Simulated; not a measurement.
Sb$_{2}$Pt (Pa-3): measured values beside static-lattice DFT from the program (plane waves, PAW), each functional on its own relaxed cell.

Basis and source of the measured values:
- a, V: temperature not stated; as given in Y. Saeed, N. Singh, D. Parker et al., Journal of Applied Physics (2013), arXiv:1402.4256
- gap: 0 K or low temperature; as given in Y. Saeed, N. Singh, D. Parker et al., Journal of Applied Physics (2013), arXiv:1402.4256

| quantity | measured | HSE06 | LDA |
|---|---|---|---|
| a (Å) | [?] | 6.464 | 6.421 |
| V (Å³/atom) | [?] | 22.51 | 22.06 |
| gap (eV) | [?] | 0.11 | 0.00 |

Q: Fill in the missing entries.

A: 
- a (Å), measured: 6.440
- V (Å³/atom), measured: 22.26
- gap (eV), measured: 0.11

Where the basis is not the static lattice, differences also hold thermal and zero-point effects, which the calculations leave out.

All cells were relaxed under the symmetry of their starts (and spin orders); stability against distortions was not tested throughout. Rows with no word on spin ran without spin polarisation. Spin–orbit coupling is left out of the table; with it, HSE06 gives a gap of 0.16 eV on the same cell. The HSE06 gaps rest on a 3×3×3 k-mesh and band edges taken from a sparse band path, so the match of 0.11 eV with the measured gap may be chance.

Potentials: the later of the program's two PAW sets.

The program is a plane-wave DFT code.
